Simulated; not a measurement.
# C4H6ClF: one molecule under many settings

How do the results and run time of C4H6ClF respond when the settings are drawn wide?

Computed with an electronic-structure code, Gaussian basis. Level: the settings change from run to run.

## 1. The geometry

The geometry comes from an earlier relaxation with PBE0-D4 in a triple-zeta def2 set; it is a stationary point, not always the lowest conformer.

SMILES `C=CCC(F)Cl`, 12 atoms, charge 0, spin multiplicity 1.

Atoms are counted from 1 here; the program's logs count them from 0.

Bond lengths: C1–C2 1.324 Å, C1–H7 1.086 Å, C1–H8 1.084 Å, C2–C3 1.492 Å, C2–H9 1.087 Å, C3–C4 1.512 Å, C3–H10 1.098 Å, C3–H11 1.092 Å, C4–F5 1.364 Å, C4–Cl6 1.778 Å, C4–H12 1.091 Å. Angles: C2–C1–H7 121.6°, C2–C1–H8 121.4°, H7–C1–H8 117.0°, C1–C2–C3 124.1°, C1–C2–H9 119.8°, C3–C2–H9 116.1°, C2–C3–C4 114.1°, C2–C3–H10 110.0°, C2–C3–H11 110.9°, C4–C3–H10 105.7°, C4–C3–H11 108.4°, H10–C3–H11 107.5°, C3–C4–F5 110.1°, C3–C4–Cl6 112.0°, C3–C4–H12 112.1°, F5–C4–Cl6 108.6°, F5–C4–H12 107.8°, Cl6–C4–H12 106.1°.

## 2. r2SCAN/aug-cc-pVTZ

Set apart from the defaults: coordinates scaled by 0.96.

Contents of in.yaml:

```yaml
crystal:
  periodic: [false, false, false]
  atoms:
    - {symbol: C, position_ang: [0.252928, 1.716442, 0.834092]}
    - {symbol: C, position_ang: [0.315597, 0.873655, -0.115059]}
    - {symbol: C, position_ang: [0.474253, -0.537322, 0.073452]}
    - {symbol: C, position_ang: [-0.538008, -1.340929, -0.586955]}
    - {symbol: F, position_ang: [-0.517475, -1.119272, -1.877390]}
    - {symbol: Cl, position_ang: [-2.105087, -1.001904, -0.002528]}
    - {symbol: H, position_ang: [0.301764, 1.419234, 1.831772]}
    - {symbol: H, position_ang: [0.148622, 2.734690, 0.649073]}
    - {symbol: H, position_ang: [0.257606, 1.201368, -1.103666]}
    - {symbol: H, position_ang: [1.395829, -0.852777, -0.328523]}
    - {symbol: H, position_ang: [0.475171, -0.780052, 1.093606]}
    - {symbol: H, position_ang: [-0.387376, -2.366029, -0.435138]}
basis:
  gaussian: {orbitals: aug-cc-pVTZ}
hamiltonian: {xc: {name: r2SCAN}}
```

On the command line:

```sh
dft run in.yaml --threads 4 --pin off --events-out ev --progress --plain --max-ram 10444MiB
```

Log:

```text
Functional definition: r2SCAN
  name "r2SCAN"
  cite "Furness, Kaplan, Ning, Perdew & Sun, J. Phys. Chem. Lett. 11, 8208 (2020) doi:10.1021/acs.jpclett.0c02405"
  cite "Furness, Kaplan, Ning, Perdew & Sun, J. Phys. Chem. Lett. 11, 9248 (2020) doi:10.1021/acs.jpclett.0c03077"
  parent r2scan
  parameter k0 = 0.174
  parameter k1 = 0.065
  parameter a1 = 4.9479
  exchange = r2scan_x(k0 = k0, k1 = k1, a1 = a1)
  correlation = r2scan_c
1722 factors; their error is unknown
mean field evaluation 1: about -19468.3541 eV, gradient 7.9e1 eV
mean field evaluation 2: about -19451.9906 eV, gradient 1.1e2 eV
mean field evaluation 4: about -19482.4688 eV, gradient 1.3e1 eV
mean field evaluation 8: about -19482.8683 eV, gradient 3.2e-1 eV
mean field evaluation 16: about -19482.8128 eV, gradient 1.1e-3 eV
mean field -19482.81275860 eV, -715.9801629537 hartree, gradient 1.3e-5 eV, S^2 0.000000; 0 other end points of the search recorded, 0 dependent functions left out
reference -19482.81278240 eV, -715.9801638286 hartree; 28, 28 occupied and 390, 390 virtual orbitals, 1722 factors
Total energy: -19482.81278240 eV, -715.9801638286 hartree
```

Run time: 14 s. Hardware: 4 threads of Arm Neoverse V2, shared host; peak memory 0.91 GiB.

## 3. revPBE0/aug-cc-pVDZ

Set apart from the defaults: atoms shaken by 0.15 Å, the search for lower states set to light.

Contents of in.yaml:

```yaml
crystal:
  periodic: [false, false, false]
  atoms:
    - {symbol: C, position_ang: [0.526651, 1.760459, 0.683716]}
    - {symbol: C, position_ang: [0.355393, 0.888497, -0.175248]}
    - {symbol: C, position_ang: [0.319612, -0.461845, -0.274091]}
    - {symbol: C, position_ang: [-0.691964, -1.604310, -0.705701]}
    - {symbol: F, position_ang: [-0.696436, -1.093169, -1.940584]}
    - {symbol: Cl, position_ang: [-2.102708, -0.676780, 0.054047]}
    - {symbol: H, position_ang: [0.394436, 1.114345, 1.735482]}
    - {symbol: H, position_ang: [0.094626, 2.848630, 0.704021]}
    - {symbol: H, position_ang: [0.506015, 1.260917, -1.144832]}
    - {symbol: H, position_ang: [1.428595, -1.089966, -0.497848]}
    - {symbol: H, position_ang: [0.616995, -0.810012, 0.988912]}
    - {symbol: H, position_ang: [-0.401718, -2.314389, -0.294102]}
basis:
  gaussian: {orbitals: aug-cc-pVDZ}
hamiltonian: {xc: {name: revPBE0}}
scf: {lower_state_search: light}
```

The command is unchanged.

Log:

```text
Functional definition: revPBE0
  name "revPBE0"
  cite "Zhang & Yang, Phys. Rev. Lett. 80, 890 (1998) doi:10.1103/PhysRevLett.80.890"
  cite "Adamo & Barone, J. Chem. Phys. 110, 6158 (1999) doi:10.1063/1.478522"
  cite "Perdew, Burke & Ernzerhof, Phys. Rev. Lett. 77, 3865 (1996) doi:10.1103/PhysRevLett.77.3865"
  parameter a = 0.25
  parameter kappa = 1.245
  parameter beta = 0.06672455060314922
  exchange = (1 - a)*pbe_x(kappa = kappa, mu = beta*pi^2/3) + a*exact_x
  correlation = pbe_c(beta = beta)
1859 factors; their error is unknown
mean field evaluation 1: about -19462.2192 eV, gradient 6.5e1 eV
mean field evaluation 2: about -19449.3995 eV, gradient 9.3e1 eV
mean field evaluation 4: about -19472.9156 eV, gradient 8.5e0 eV
mean field evaluation 8: about -19473.0867 eV, gradient 1.4e-1 eV
mean field evaluation 16: about -19473.1749 eV, gradient 3.3e-4 eV
mean field -19473.17487601 eV, -715.6259773015 hartree, gradient 3.0e-5 eV, S^2 0.000000; 0 other end points of the search recorded, 0 dependent functions left out
reference -19473.17496520 eV, -715.6259805791 hartree; 28, 28 occupied and 168, 168 virtual orbitals, 1859 factors
Total energy: -19473.17496520 eV, -715.6259805791 hartree
```

It took 3.6 s on 4 threads of Arm Neoverse V2, shared host; peak memory 0.46 GiB.

## 4. B2GP-PLYP/aug-cc-pVTZ

Set apart from the defaults: atoms shaken by 0.08 Å.

Contents of in.yaml:

```yaml
crystal:
  periodic: [false, false, false]
  atoms:
    - {symbol: C, position_ang: [0.147937, 1.799663, 0.913894]}
    - {symbol: C, position_ang: [0.321602, 0.854680, -0.129426]}
    - {symbol: C, position_ang: [0.513068, -0.486051, 0.100929]}
    - {symbol: C, position_ang: [-0.557646, -1.355411, -0.674833]}
    - {symbol: F, position_ang: [-0.630641, -1.047231, -1.867336]}
    - {symbol: Cl, position_ang: [-2.186329, -1.096223, 0.049663]}
    - {symbol: H, position_ang: [0.201785, 1.655784, 1.911405]}
    - {symbol: H, position_ang: [0.217430, 2.735080, 0.734107]}
    - {symbol: H, position_ang: [0.237103, 1.420085, -1.063078]}
    - {symbol: H, position_ang: [1.510151, -0.842289, -0.221991]}
    - {symbol: H, position_ang: [0.570181, -0.741138, 1.134778]}
    - {symbol: H, position_ang: [-0.487211, -2.430629, -0.400136]}
basis:
  gaussian: {orbitals: aug-cc-pVTZ}
hamiltonian: {xc: {name: B2GP-PLYP}}
output: {forces: true}
```

Launched as before.

Log:

```text
Functional definition: B2GP-PLYP
  name "B2GP-PLYP"
  cite "Karton, Tarnopolsky, Lamère, Schatz & Martin, J. Phys. Chem. A 112, 12868 (2008) doi:10.1021/jp801805p"
  cite "Becke, Phys. Rev. A 38, 3098 (1988) doi:10.1103/PhysRevA.38.3098"
  cite "Lee, Yang & Parr, Phys. Rev. B 37, 785 (1988) doi:10.1103/PhysRevB.37.785"
  parameter a = 0.65
  parameter c = 0.36
  exchange = (1 - a)*b88_x + a*exact_x
  correlation = (1 - c)*lyp_c + c*(mp2_os + mp2_ss)
2397 factors; integrals over basis functions are off by at most 1.1e-3 eV
mean field evaluation 1: about -19456.9670 eV, gradient 4.8e1 eV
mean field evaluation 2: about -19457.0763 eV, gradient 4.8e1 eV
mean field evaluation 4: about -19462.3579 eV, gradient 3.3e0 eV
mean field evaluation 8: about -19462.3912 eV, gradient 4.9e-1 eV
mean field evaluation 16: about -19462.3918 eV, gradient 6.6e-4 eV
mean field -19462.39181017 eV, -715.2297069407 hartree, gradient 9.8e-7 eV, S^2 0.000000; 0 other end points of the search recorded, 0 dependent functions left out
10 core orbitals not correlated: weight in the atoms' cores, before any rotation towards them, 1.000 or more for the frozen orbitals, at most 0.000 for the correlated occupied ones
reference -19462.39196545 eV, -715.2297126473 hartree; 18, 18 occupied and 390, 390 virtual orbitals, 2397 factors
second order -35.15877539 eV of doubles, -0.00000000 eV of singles
the calculation of the forces begins
Total energy: -19475.04912459 eV, -715.6948546664 hartree
Atom 0 at     0.147937     1.799663     0.913894 Å, force     0.814415    -7.193946    -3.745091 eV/Å
Atom 1 at     0.321602     0.854680    -0.129426 Å, force    -1.196830     8.154166     2.971352 eV/Å
Atom 2 at     0.513068    -0.486051     0.100929 Å, force     0.435498    -4.806843    -1.204064 eV/Å
Atom 3 at    -0.557646    -1.355411    -0.674833 Å, force     0.645801    -1.709523     7.412357 eV/Å
Atom 4 at    -0.630641    -1.047231    -1.867336 Å, force     0.207875     0.942488    -6.008655 eV/Å
Atom 5 at    -2.186329    -1.096223     0.049663 Å, force    -0.756137     0.453200     0.486938 eV/Å
Atom 6 at     0.201785     1.655784     1.911405 Å, force     0.021672    -1.513007     3.050969 eV/Å
Atom 7 at     0.217430     2.735080     0.734107 Å, force    -0.173305     6.297110    -1.951662 eV/Å
Atom 8 at     0.237103     1.420085    -1.063078 Å, force     0.349308    -1.220234    -0.207813 eV/Å
Atom 9 at     1.510151    -0.842289    -0.221991 Å, force    -0.368944     0.156877    -0.548678 eV/Å
Atom 10 at     0.570181    -0.741138     1.134778 Å, force    -0.674930    -0.105975     0.803058 eV/Å
Atom 11 at    -0.487211    -2.430629    -0.400136 Å, force     0.695578     0.545687    -1.058711 eV/Å
Dipole moment:     0.466921    -0.083106     0.084341 e Å
```

It took 74 s on 4 threads of Arm Neoverse V2, shared host; peak memory 2.7 GiB.

Largest force 8.761 eV/Å, dipole 2.31 D.

## 5. MP2/cc-pVTZ-DK

Set apart from the defaults: charge -1, multiplicity 2, atoms shaken by 0.15 Å, high accuracy.

Contents of in.yaml:

```yaml
crystal:
  periodic: [false, false, false]
  atoms:
    - {symbol: C, position_ang: [-0.012807, 1.868047, 0.673830]}
    - {symbol: C, position_ang: [0.281242, 0.691016, -0.256044]}
    - {symbol: C, position_ang: [0.467389, -0.734708, 0.116801]}
    - {symbol: C, position_ang: [-0.619187, -1.689370, -0.508936]}
    - {symbol: F, position_ang: [-0.567400, -1.072779, -1.819716]}
    - {symbol: Cl, position_ang: [-2.459322, -0.876296, 0.045201]}
    - {symbol: H, position_ang: [0.460749, 1.578729, 2.025404]}
    - {symbol: H, position_ang: [0.161888, 3.095085, 0.850832]}
    - {symbol: H, position_ang: [0.320821, 1.146240, -1.163551]}
    - {symbol: H, position_ang: [1.595453, -1.091956, -0.243792]}
    - {symbol: H, position_ang: [0.232761, -0.656999, 1.067855]}
    - {symbol: H, position_ang: [-0.403340, -2.223359, -0.657547]}
basis:
  gaussian: {orbitals: cc-pVTZ-DK}
total_charge: -1
magnetization: {spin_polarized: true, initial_magnetization: 1}
hamiltonian: {xc: {name: HF}}
correlation: {method: mp2}
accuracy: high
```

The command is unchanged.

Log:

```text
Functional definition: HF
  name "HF"
  cite "Fock, Z. Phys. 61, 126 (1930) doi:10.1007/BF01340294"
  parent pbe
  exchange = exact_x
  correlation = 0
4795 factors; integrals over basis functions are off by at most 1.7e-8 eV
mean field evaluation 1: about -19447.0884 eV, gradient 2.0e1 eV
mean field evaluation 2: about -19447.0986 eV, gradient 2.0e1 eV
mean field evaluation 4: about -19450.1595 eV, gradient 4.4e0 eV
mean field evaluation 8: about -19450.5184 eV, gradient 5.5e-1 eV
mean field evaluation 16: about -19450.9206 eV, gradient 5.7e-4 eV
mean field evaluation 32: about -19450.9220 eV, gradient 2.3e-1 eV
mean field evaluation 64: about -19450.7970 eV, gradient 2.2e0 eV
mean field -19450.93225375 eV, -714.8085760098 hartree, gradient 1.0e-7 eV, S^2 1.413373; 6 other end points of the search recorded, 0 dependent functions left out
10 core orbitals not correlated: weight in the atoms' cores, before any rotation towards them, 1.000 or more for the frozen orbitals, at most 0.000 for the correlated occupied ones
reference -19450.93225375 eV, -714.8085760098 hartree; 19, 18 occupied and 239, 240 virtual orbitals, 4795 factors
second order -29.78112767 eV of doubles, -0.00000000 eV of singles
Total energy: -19480.71338142 eV, -715.9030122654 hartree
Relativity: scalar
```

It took 81 s on 4 threads of Arm Neoverse V2, shared host; peak memory 2.4 GiB.

⟨S²⟩ 1.413. The spin excess of 0.66 shows a contaminated determinant.

## 6. RPBE/def2-SVPD

Set apart from the defaults: atoms shaken by 0.08 Å.

Contents of in.yaml:

```yaml
crystal:
  periodic: [false, false, false]
  atoms:
    - {symbol: C, position_ang: [0.199903, 1.825406, 0.920809]}
    - {symbol: C, position_ang: [0.373007, 0.981222, -0.029678]}
    - {symbol: C, position_ang: [0.398122, -0.584519, 0.153585]}
    - {symbol: C, position_ang: [-0.548397, -1.470525, -0.753156]}
    - {symbol: F, position_ang: [-0.553781, -1.139033, -1.911371]}
    - {symbol: Cl, position_ang: [-2.159476, -1.142899, -0.146579]}
    - {symbol: H, position_ang: [0.270878, 1.583157, 1.993012]}
    - {symbol: H, position_ang: [0.206825, 2.943472, 0.744678]}
    - {symbol: H, position_ang: [0.263382, 1.325266, -1.112556]}
    - {symbol: H, position_ang: [1.480767, -0.709189, -0.334389]}
    - {symbol: H, position_ang: [0.584867, -0.770731, 1.153097]}
    - {symbol: H, position_ang: [-0.244044, -2.355533, -0.523837]}
basis:
  gaussian: {orbitals: def2-SVPD}
hamiltonian: {xc: {name: RPBE}}
output: {forces: true}
```

Launched as before.

Log:

```text
Functional definition: RPBE
  name "RPBE"
  cite "Hammer, Hansen & Nørskov, Phys. Rev. B 59, 7413 (1999) doi:10.1103/PhysRevB.59.7413"
  cite "Perdew, Burke & Ernzerhof, Phys. Rev. Lett. 77, 3865 (1996) doi:10.1103/PhysRevLett.77.3865"
  parameter kappa = 0.804
  parameter beta = 0.06672455060314922
  exchange = rpbe_x(kappa = kappa, mu = beta*pi^2/3)
  correlation = pbe_c(beta = beta)
1521 factors; their error is unknown
mean field evaluation 1: about -19464.1125 eV, gradient 5.8e1 eV
mean field evaluation 2: about -19451.4714 eV, gradient 8.8e1 eV
mean field evaluation 4: about -19472.8222 eV, gradient 6.9e0 eV
mean field evaluation 8: about -19472.9428 eV, gradient 3.6e-1 eV
mean field evaluation 16: about -19472.8554 eV, gradient 2.8e-3 eV
mean field -19472.85539256 eV, -715.6142365012 hartree, gradient 2.4e-5 eV, S^2 0.000000; 0 other end points of the search recorded, 0 dependent functions left out
the calculation of the forces begins
reference -19472.85544389 eV, -715.6142383873 hartree; 28, 28 occupied and 150, 150 virtual orbitals, 1521 factors
Total energy: -19472.85544389 eV, -715.6142383873 hartree
Atom 0 at     0.199903     1.825406     0.920809 Å, force     0.409461     4.162406     3.255227 eV/Å
Atom 1 at     0.373007     0.981222    -0.029678 Å, force    -1.501113    -3.794250    -4.045854 eV/Å
Atom 2 at     0.398122    -0.584519     0.153585 Å, force     3.308290     2.767698    -4.648023 eV/Å
Atom 3 at    -0.548397    -1.470525    -0.753156 Å, force    -0.414986     5.490958     8.548817 eV/Å
Atom 4 at    -0.553781    -1.139033    -1.911371 Å, force     0.937023     2.005330    -9.641734 eV/Å
Atom 5 at    -2.159476    -1.142899    -0.146579 Å, force    -2.451831    -0.368001     1.150845 eV/Å
Atom 6 at     0.270878     1.583157     1.993012 Å, force    -0.247842    -0.278317     0.031388 eV/Å
Atom 7 at     0.206825     2.943472     0.744678 Å, force    -0.175025    -0.878828    -0.032309 eV/Å
Atom 8 at     0.263382     1.325266    -1.112556 Å, force     0.417442    -0.310576     1.000172 eV/Å
Atom 9 at     1.480767    -0.709189    -0.334389 Å, force    -1.462484    -0.556646     0.663863 eV/Å
Atom 10 at     0.584867    -0.770731     1.153097 Å, force    -0.329151    -1.175298     2.704907 eV/Å
Atom 11 at    -0.244044    -2.355533    -0.523837 Å, force     1.510216    -7.064477     1.012702 eV/Å
Dipole moment:     0.381441    -0.103757     0.056459 e Å
```

It took 2.3 s on 4 threads of Arm Neoverse V2, shared host; peak memory 0.25 GiB.

Largest force 10.169 eV/Å, dipole 1.92 D.

## 7. SPW92/def2-mTZVPP

Contents of in.yaml:

```yaml
crystal:
  periodic: [false, false, false]
  atoms:
    - {symbol: C, position_ang: [0.263467, 1.787961, 0.868846]}
    - {symbol: C, position_ang: [0.328747, 0.910057, -0.119853]}
    - {symbol: C, position_ang: [0.494013, -0.559711, 0.076512]}
    - {symbol: C, position_ang: [-0.560425, -1.396801, -0.611411]}
    - {symbol: F, position_ang: [-0.539036, -1.165908, -1.955615]}
    - {symbol: Cl, position_ang: [-2.192799, -1.043650, -0.002634]}
    - {symbol: H, position_ang: [0.314337, 1.478369, 1.908096]}
    - {symbol: H, position_ang: [0.154815, 2.848635, 0.676117]}
    - {symbol: H, position_ang: [0.268339, 1.251425, -1.149652]}
    - {symbol: H, position_ang: [1.453989, -0.888309, -0.342212]}
    - {symbol: H, position_ang: [0.494970, -0.812554, 1.139173]}
    - {symbol: H, position_ang: [-0.403516, -2.464614, -0.453268]}
basis:
  gaussian: {orbitals: def2-mTZVPP}
hamiltonian: {xc: {name: SPW92}}
output: {forces: true}
```

The command is unchanged.

Log:

```text
Functional definition: SPW92
  name "SPW92"
  cite "Dirac, Proc. Camb. Phil. Soc. 26, 376 (1930) doi:10.1017/S0305004100016108"
  cite "Slater, Phys. Rev. 81, 385 (1951) doi:10.1103/PhysRev.81.385"
  cite "Perdew & Wang, Phys. Rev. B 45, 13244 (1992) doi:10.1103/PhysRevB.45.13244"
  exchange = slater_x
  correlation = pw_c
1498 factors; their error is unknown
mean field evaluation 1: about -19377.2991 eV, gradient 7.3e1 eV
mean field evaluation 2: about -19356.8864 eV, gradient 1.1e2 eV
mean field evaluation 4: about -19389.4642 eV, gradient 1.6e1 eV
mean field evaluation 8: about -19390.1168 eV, gradient 3.1e-1 eV
mean field evaluation 16: about -19390.0856 eV, gradient 1.4e-3 eV
mean field -19390.08562270 eV, -712.5725035622 hartree, gradient 4.1e-5 eV, S^2 0.000000; 0 other end points of the search recorded, 0 dependent functions left out
the calculation of the forces begins
reference -19390.08565713 eV, -712.5725048276 hartree; 28, 28 occupied and 129, 129 virtual orbitals, 1498 factors
Total energy: -19390.08565713 eV, -712.5725048276 hartree
Atom 0 at     0.263467     1.787961     0.868846 Å, force     0.007856    -0.154713    -0.160897 eV/Å
Atom 1 at     0.328747     0.910057    -0.119853 Å, force     0.008447    -0.473534     0.259393 eV/Å
Atom 2 at     0.494013    -0.559711     0.076512 Å, force    -0.483420     0.323640    -0.367077 eV/Å
Atom 3 at    -0.560425    -1.396801    -0.611411 Å, force     0.270646     0.428318     0.039513 eV/Å
Atom 4 at    -0.539036    -1.165908    -1.955615 Å, force     0.011928     0.068629    -0.022642 eV/Å
Atom 5 at    -2.192799    -1.043650    -0.002634 Å, force    -0.115975     0.079049     0.052674 eV/Å
Atom 6 at     0.314337     1.478369     1.908096 Å, force     0.018674    -0.126870     0.366251 eV/Å
Atom 7 at     0.154815     2.848635     0.676117 Å, force    -0.039596     0.367548    -0.071242 eV/Å
Atom 8 at     0.268339     1.251425    -1.149652 Å, force    -0.027608     0.097194    -0.397567 eV/Å
Atom 9 at     1.453989    -0.888309    -0.342212 Å, force     0.302440    -0.115594    -0.143053 eV/Å
Atom 10 at     0.494970    -0.812554     1.139173 Å, force    -0.000980    -0.078797     0.388039 eV/Å
Atom 11 at    -0.403516    -2.464614    -0.453268 Å, force     0.047589    -0.414870     0.056607 eV/Å
Dipole moment:     0.361172    -0.077008     0.213651 e Å
```

It took 1.1 s on 4 threads of Arm Neoverse V2, shared host.

Largest force 0.688 eV/Å, dipole 2.05 D.

(Part 1 of 2 ends here.)
